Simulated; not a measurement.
PtS (P4₂/mmc, No. 131) was calculated with LDA (plane waves, PAW).

Numerical settings: plane-wave cutoff 500 eV, 12×12×8 k mesh (along the axes of the cell as run), gaussian smearing 0.02 eV, scalar-relativistic PAW data made under PBE.

Computed at the level's own relaxed cell.

**Question.** Estimate the equilibrium volume per atom, lattice parameter a, lattice parameter c and band gap that the calculation returns.

**Answer.** 
- equilibrium volume per atom: 17.95 Å³/atom
- lattice parameter a: 3.446 Å
- lattice parameter c: 6.046 Å
- band gap: 0.56 eV (on the SCF k mesh)

Measured, for comparison: band gap 0.8 eV (room temperature, not corrected to a static lattice; as tabulated in Setten et al. (2017), arXiv:1709.07349).

Spin–orbit coupling is not included.

Computed values are for the static lattice.

Computing time: very roughly 110 core-seconds.
